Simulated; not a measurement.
In r²SCAN (plane waves, PAW), InAs in the zinc blende structure (F-43m) relaxes to a = 6.108 Å. As has 4 nearest neighbours from 2.64 Å (tetrahedral); In has 4 nearest neighbours from 2.64 Å (tetrahedral).

It is gapped at this level: 0.08 eV (direct). The valence maximum lies at Γ and the conduction minimum at Γ. HSE06 on the same cell gives 0.36 eV. Gap from r²SCAN with spin–orbit coupling: none (metallic).

An equation-of-state fit gives a bulk modulus of 57.2 GPa. The relaxed-ion elastic constants in GPa are C11 = 83.0, C12 = 45.2, C44 = 37.9. The elastic constants imply a Debye temperature near 248 K. The phonon dispersion is stable (no imaginary branch). Without the LO–TO term the highest mode at Γ lies at 210 cm^-1. Bader charges are As -0.84, In +0.84 e.

Measured, for comparison: gap (eV) 0.44 [E0, Γ; static lattice; as given in arXiv:2302.06325] against 0.08 (0.00 with spin–orbit coupling); HSE06 0.36; a (Å) 6.047 [static lattice; 0 K; as given in Daniel Mejia-Rodriguez, S. B. Trickey, Physical review. B. (2018), arXiv:1807.09216] against 6.108; B₀ (GPa) 58.6 [static lattice; 0 K; as given in Daniel Mejia-Rodriguez, S. B. Trickey, Physical review. B. (2018), arXiv:1807.09216] against 57.2. The calculation is for a static lattice.

The cell was relaxed with r²SCAN under the symmetry of its start. Scalar-relativistic: spin–orbit coupling is off unless named, which matters more the heavier the elements.

Potentials: the later of the program's two PAW sets.
